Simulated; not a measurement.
**BH₃ (triplet): correlated methods under varied settings at distance B1–H4 = 1.039 Å**

Aim: run BH₃ (triplet) at one geometry under a spread of methods and options, and see what each costs and gives.

Computed with an electronic-structure code, Gaussian basis. Level: the settings change from run to run.

18 further runs of the same task are left out: 14 that didn't finish, 4 set aside as unsound or not needed.

### Step 1. What is computed

The geometry derives from a PBE0/def2-TZVP stationary point (not a proven minimum). One bond is set to the value named and the two fragments are kept rigid.

4 atoms, charge 0, spin multiplicity 3.

Atoms are counted from 1 here; the program's logs count them from 0.

Bond lengths: B1–H2 1.281 Å, B1–H3 1.186 Å, B1–H4 1.039 Å. Angles: H2–B1–H3 117.7°, H2–B1–H4 49.8°, H3–B1–H4 117.7°.

### Step 2. NEVPT4(SD)(6,6)/cc-pVDZ

The input, in.yaml:

```yaml
crystal:
  periodic: [false, false, false]
  atoms:
    - {symbol: B, position_ang: [-0.109022, -0.007410, 0.074178]}
    - {symbol: H, position_ang: [0.317288, 0.531668, -1.006761]}
    - {symbol: H, position_ang: [0.615357, -0.007466, 1.013748]}
    - {symbol: H, position_ang: [0.236704, -0.444725, -0.802606]}
basis:
  gaussian: {orbitals: cc-pVDZ}
magnetization: {spin_polarized: false, initial_magnetization: 2}
hamiltonian: {pseudopotentials: {relativity: scalar}}
correlation: {method: fic_nevpt4_sd, electrons: valence, active_space: {window: {electrons: 6, orbitals: 6}, states: [{multiplicity: 3, weights: [1, 0.5]}]}}
```

Run with:

```console
$ dft run in.yaml --threads 1 --pin off --events-out ev --progress --plain --max-ram 2393MiB
```

Output:

```text
Functional definition: HF
  name "HF"
  cite "Fock, Z. Phys. 61, 126 (1930) doi:10.1007/BF01340294"
  parent pbe
  exchange = exact_x
  correlation = 0
525 factors; integrals over basis functions are off by at most 1.7e-7 eV
mean field evaluation 1: about -713.0557 eV, gradient 1.1e1 eV
mean field evaluation 2: about -713.0563 eV, gradient 1.1e1 eV
mean field evaluation 4: about -713.9053 eV, gradient 5.3e-1 eV
mean field evaluation 8: about -713.9080 eV, gradient 1.6e-4 eV
mean field -713.90803375 eV, -26.2356363362 hartree, gradient 1.8e-6 eV, S^2 2.000000; 0 other end points of the search recorded, 0 dependent functions left out
reference -713.90803375 eV, -26.2356363362 hartree; 5, 3 occupied and 24, 26 virtual orbitals, 525 factors
state -714.57880932 eV, -26.2602868838 hartree
state -709.24757484 eV, -26.0643676302 hartree
state -714.57880932 eV, -26.2602868838 hartree; corrected -716.84390238 eV, -26.3435275183 hartree
state -709.24757484 eV, -26.0643676302 hartree; corrected -711.65923024 eV, -26.1529943315 hartree
Total energy: -715.11567834 eV, -26.2800164561 hartree
Relativity: scalar
```

Wall time 0.75 s (1 thread of Arm Neoverse V2, shared host).

From the report: 400 determinants; active occupations (of the averaged states) 1.98, 1.65, 1.32, 1.00, 0.03, 0.02.

### Step 3. NEVPT4(SD)(2,7)/cc-pVDZ

Edit in.yaml of step 2 so:

```diff
@@ -10,3 +10,2 @@
 magnetization: {spin_polarized: false, initial_magnetization: 2}
-hamiltonian: {pseudopotentials: {relativity: scalar}}
-correlation: {method: fic_nevpt4_sd, electrons: valence, active_space: {window: {electrons: 6, orbitals: 6}, states: [{multiplicity: 3, weights: [1, 0.5]}]}}
+correlation: {method: fic_nevpt4_sd, electrons: outside_noble_gas, active_space: {window: {electrons: 2, orbitals: 7}, states: [{multiplicity: 3, weights: [0.5, 1]}], root: 0}}
```

Launched as before.

Output:

```text
Functional definition: HF
  name "HF"
  cite "Fock, Z. Phys. 61, 126 (1930) doi:10.1007/BF01340294"
  parent pbe
  exchange = exact_x
  correlation = 0
525 factors; integrals over basis functions are off by at most 1.7e-7 eV
mean field evaluation 1: about -712.8805 eV, gradient 1.1e1 eV
mean field evaluation 2: about -712.8810 eV, gradient 1.1e1 eV
mean field evaluation 4: about -713.7304 eV, gradient 5.3e-1 eV
mean field evaluation 8: about -713.7332 eV, gradient 1.6e-4 eV
mean field -713.73322009 eV, -26.2292120525 hartree, gradient 1.8e-6 eV, S^2 2.000000; 0 other end points of the search recorded, 0 dependent functions left out
reference -713.73322009 eV, -26.2292120525 hartree; 5, 3 occupied and 24, 26 virtual orbitals, 525 factors
state -713.58564449 eV, -26.2237887494 hartree
state -707.23190657 eV, -25.9902931874 hartree
state -713.58564449 eV, -26.2237887494 hartree; corrected -716.66674752 eV, -26.3370171971 hartree
state -707.23190657 eV, -25.9902931874 hartree; corrected -710.13845616 eV, -26.0971069147 hartree
Total energy: -716.66674752 eV, -26.3370171971 hartree
```

It took 0.96 s on 1 thread of Arm Neoverse V2, shared host.

From the report: 49 determinants; active occupations (of the averaged states) 1.00, 0.67, 0.33, 0.00, 0.00, 0.00, 0.00.

### Step 4. NEVPT2(4,3)/cc-pVDZ

Edit in.yaml of step 3 so:

```diff
@@ -10,2 +10,4 @@
 magnetization: {spin_polarized: false, initial_magnetization: 2}
-correlation: {method: fic_nevpt4_sd, electrons: outside_noble_gas, active_space: {window: {electrons: 2, orbitals: 7}, states: [{multiplicity: 3, weights: [0.5, 1]}], root: 0}}
+hamiltonian: {pseudopotentials: {relativity: none}}
+correlation: {method: sc_nevpt2, electrons: valence, active_space: {window: {electrons: 4, orbitals: 3}}}
+scf: {lower_state_search: light}
```

Launched as before.

Output:

```text
Functional definition: HF
  name "HF"
  cite "Fock, Z. Phys. 61, 126 (1930) doi:10.1007/BF01340294"
  parent pbe
  exchange = exact_x
  correlation = 0
261 factors; integrals over basis functions are off by at most 1.0e-3 eV
mean field evaluation 1: about -712.8805 eV, gradient 1.1e1 eV
mean field evaluation 2: about -712.8810 eV, gradient 1.1e1 eV
mean field evaluation 4: about -713.7304 eV, gradient 5.3e-1 eV
mean field evaluation 8: about -713.7332 eV, gradient 1.6e-4 eV
mean field -713.73320934 eV, -26.2292116574 hartree, gradient 1.8e-6 eV, S^2 2.000000; 0 other end points of the search recorded, 0 dependent functions left out
reference -713.73320934 eV, -26.2292116574 hartree; 5, 3 occupied and 24, 26 virtual orbitals, 261 factors
state -713.73320934 eV, -26.2292116574 hartree
state -713.73320934 eV, -26.2292116574 hartree; corrected -715.96593601 eV, -26.3112628494 hartree
WARN: 1 active orbitals are nearly empty or full. The corrections depend on them more than the energy does, and are more stable in an active space without them
Total energy: -715.96593601 eV, -26.3112628494 hartree
```

It took 0.15 s on 1 thread of Arm Neoverse V2, shared host.

From the report: 9 determinants; active occupations 2.00, 1.00, 1.00. The report marks this result as in doubt.

### Step 5. CCSDT(Q)/B on ROHF/STO-3G

The input, in.yaml:

```yaml
crystal:
  periodic: [false, false, false]
  atoms:
    - {symbol: B, position_ang: [-0.109022, -0.007410, 0.074178]}
    - {symbol: H, position_ang: [0.317288, 0.531668, -1.006761]}
    - {symbol: H, position_ang: [0.615357, -0.007466, 1.013748]}
    - {symbol: H, position_ang: [0.236704, -0.444725, -0.802606]}
basis:
  gaussian: {orbitals: STO-3G}
magnetization: {spin_polarized: false, initial_magnetization: 2}
hamiltonian: {pseudopotentials: {relativity: scalar}}
correlation: {method: ccsdt_q_b, electrons: outside_noble_gas}
```

Same command.

Output:

```text
Functional definition: HF
  name "HF"
  cite "Fock, Z. Phys. 61, 126 (1930) doi:10.1007/BF01340294"
  parent pbe
  exchange = exact_x
  correlation = 0
108 factors; integrals over basis functions are off by at most 2.5e-8 eV
mean field evaluation 1: about -702.3903 eV, gradient 9.1e0 eV
mean field evaluation 2: about -702.4067 eV, gradient 9.0e0 eV
mean field evaluation 4: about -703.2622 eV, gradient 2.7e-1 eV
mean field evaluation 8: about -703.2627 eV, gradient 5.7e-4 eV
mean field -703.26272756 eV, -25.8444285491 hartree, gradient 1.3e-6 eV, S^2 2.000000; 0 other end points of the search recorded, 0 dependent functions left out
mean field evaluation 16: about -702.4055 eV, gradient 7.9e0 eV
1 core orbitals not correlated: weight in the atoms' cores, before any rotation towards them, 1.000 or more for the frozen orbitals, at most 0.000 for the correlated occupied ones
reference -703.26272756 eV, -25.8444285491 hartree; 4, 2 occupied and 3, 5 virtual orbitals, 108 factors
second order -0.78447495 eV of doubles, -0.01805232 eV of singles
cycle   1  -1.06904838 eV  change   -2.7e-1 eV  update   4.1e-2
cycle   2  -1.22783621 eV  change   -1.6e-1 eV  update   1.7e-2
cycle   3  -1.23470601 eV  change   -6.9e-3 eV  update   3.6e-3
cycle   4  -1.23614773 eV  change   -1.4e-3 eV  update   1.0e-3
cycle   5  -1.23565975 eV  change    4.9e-4 eV  update   3.7e-4
cycle   6  -1.23601848 eV  change   -3.6e-4 eV  update   1.1e-4
cycle   7  -1.23583566 eV  change    1.8e-4 eV  update   3.8e-5
cycle   8  -1.23591002 eV  change   -7.4e-5 eV  update   1.4e-5
cycle   9  -1.23589595 eV  change    1.4e-5 eV  update   4.4e-6
cycle  10  -1.23589733 eV  change   -1.4e-6 eV  update   1.1e-6
cycle  11  -1.23589740 eV  change   -7.2e-8 eV  update   3.8e-7
perturbative correction -0.00010504 eV, -0.0000038601 hartree
Total energy: -704.49873000 eV, -25.8898508011 hartree
Relativity: scalar
```

Run time: 0.27 s. Hardware: 1 thread of Arm Neoverse V2, shared host.

From the report: correlation -1.2360 eV; T1 0.012; largest double amplitude 0.08.

### Step 6. CASSCF(6,4)/6-31++G**

Edit in.yaml of step 5 so:

```diff
@@ -8,5 +8,6 @@
 basis:
-  gaussian: {orbitals: STO-3G}
+  gaussian: {orbitals: "6-31++G**"}
 magnetization: {spin_polarized: false, initial_magnetization: 2}
-hamiltonian: {pseudopotentials: {relativity: scalar}}
-correlation: {method: ccsdt_q_b, electrons: outside_noble_gas}
+correlation: {active_space: {window: {electrons: 6, orbitals: 4}}}
+scf: {lower_state_search: off}
+output: {forces: true}
```

Launched as before.

Output (excerpt; [...] marks lines left out):

```text
Functional definition: HF
  name "HF"
  cite "Fock, Z. Phys. 61, 126 (1930) doi:10.1007/BF01340294"
  parent pbe
[...]
337 factors; integrals over basis functions are off by at most 1.1e-3 eV
[...]
mean field -713.82950816 eV, -26.2327505739 hartree, gradient 3.0e-6 eV, S^2 2.000000; 0 other end points of the search recorded, 0 dependent functions left out
reference -713.82950816 eV, -26.2327505739 hartree; 5, 3 occupied and 32, 34 virtual orbitals, 337 factors
state -713.82951431 eV, -26.2327507999 hartree
[...]
Total energy: -713.82951431 eV, -26.2327507999 hartree
Atom 0 at    -0.109022    -0.007410     0.074178 Å, force    -2.123860     3.063567     5.914062 eV/Å
Atom 1 at     0.317288     0.531668    -1.006761 Å, force    -0.038696     0.101844     0.298697 eV/Å
Atom 2 at     0.615357    -0.007466     1.013748 Å, force    -0.113320     0.091954    -0.104374 eV/Å
Atom 3 at     0.236704    -0.444725    -0.802606 Å, force     2.275877    -3.257365    -6.108385 eV/Å
Dipole moment:     0.171624    -0.001969    -0.300162 e Å
Checks for a lower state left out: stability, starts, cluster_reference, orbital_swaps, neighbouring_geometries, increment
```

Wall time 0.18 s (1 thread of Arm Neoverse V2, shared host).

From the report: 16 determinants; active occupations 2.00, 2.00, 1.00, 1.00. With so small a space the active step adds no correlation: the energy is the mean field's.

### Step 7. CCSDT(Q) on ROHF/cc-pVDZ

Edit in.yaml of step 6 so:

```diff
@@ -8,6 +8,6 @@
 basis:
-  gaussian: {orbitals: "6-31++G**"}
+  gaussian: {orbitals: cc-pVDZ}
 magnetization: {spin_polarized: false, initial_magnetization: 2}
-correlation: {active_space: {window: {electrons: 6, orbitals: 4}}}
-scf: {lower_state_search: off}
+correlation: {method: ccsdt_q, electrons: outside_noble_gas}
+accuracy: high
 output: {forces: true}
```

The command is unchanged.

Output (excerpt; [...] marks lines left out):

```text
Functional definition: HF
  name "HF"
  cite "Fock, Z. Phys. 61, 126 (1930) doi:10.1007/BF01340294"
  parent pbe
[...]
607 factors; integrals over basis functions are off by at most 2.2e-9 eV
[...]
mean field -713.73322012 eV, -26.2292120537 hartree, gradient 5.2e-8 eV, S^2 2.000000; 0 other end points of the search recorded, 0 dependent functions left out
[...]
1 core orbitals not correlated: weight in the atoms' cores, before any rotation towards them, 1.000 or more for the frozen orbitals, at most 0.000 for the correlated occupied ones
reference -713.73322012 eV, -26.2292120537 hartree; 4, 2 occupied and 24, 26 virtual orbitals, 607 factors
second order -2.31833589 eV of doubles, -0.05261403 eV of singles
cycle   1  -2.80254318 eV  change   -4.3e-1 eV  update   4.5e-2
[...]
cycle  23  -3.00207444 eV  change   1.1e-11 eV  update  2.9e-10
perturbative correction -0.00114331 eV, -0.0000420159 hartree
[...]
Total energy: -716.73643787 eV, -26.3395782703 hartree
Atom 0 at    -0.109022    -0.007410     0.074178 Å, force    -2.686881     3.126585     6.319806 eV/Å
Atom 1 at     0.317288     0.531668    -1.006761 Å, force     0.100987     0.596907    -0.149562 eV/Å
Atom 2 at     0.615357    -0.007466     1.013748 Å, force     0.174411     0.086341     0.362690 eV/Å
Atom 3 at     0.236704    -0.444725    -0.802606 Å, force     2.411483    -3.809833    -6.532934 eV/Å
Dipole moment:     0.178796     0.001107    -0.294449 e Å
```

It took 21 s on 1 thread of Arm Neoverse V2, shared host; peak memory 0.44 GiB.

From the report: correlation -3.0032 eV; T1 0.015; largest double amplitude 0.03.

### Step 8. The runs in one table

Where basis and cores are those of an earlier FCI/cc-pVDZ run (-716.7366 eV), and the state is the same kind, the miss against it is given. † marks a result that the program doubts.

| level | correlated | functions | energy (eV) | from FCI (meV) | time |
| --- | --- | --- | --- | --- | --- |
| NEVPT4(SD)(6,6)/cc-pVDZ (mean of several states, relativity set) | valence | 29 | -715.1157 |  | 0.75 s |
| NEVPT4(SD)(2,7)/cc-pVDZ (lowest root of an average) | outside noble gas | 29 | -716.6667 |  | 0.96 s |
| NEVPT2(4,3)/cc-pVDZ † | valence | 29 | -715.9659 |  | 0.15 s |
| CCSDT(Q)/B on ROHF/STO-3G (relativity set) | outside noble gas | 8 | -704.4987 |  | 0.27 s |
| CASSCF(6,4)/6-31++G** |  | 37 | -713.8295 |  | 0.18 s |
| CCSDT(Q) on ROHF/cc-pVDZ | outside noble gas | 29 | -716.7364 | 0.2 | 21 s |

### Step 9. Summary of results

| quantity | value |
| --- | --- |
| runs | 6 |
| quickest | NEVPT2(4,3)/cc-pVDZ †, 0.15 s |
| slowest | CCSDT(Q) on ROHF/cc-pVDZ, 21 s |

Total energies in different bases, with other cores or another treatment of relativity can't be set against each other. CCSDT(Q) on ROHF/cc-pVDZ took 137 times as long as NEVPT2(4,3)/cc-pVDZ †; the jobs differ in more than the method.
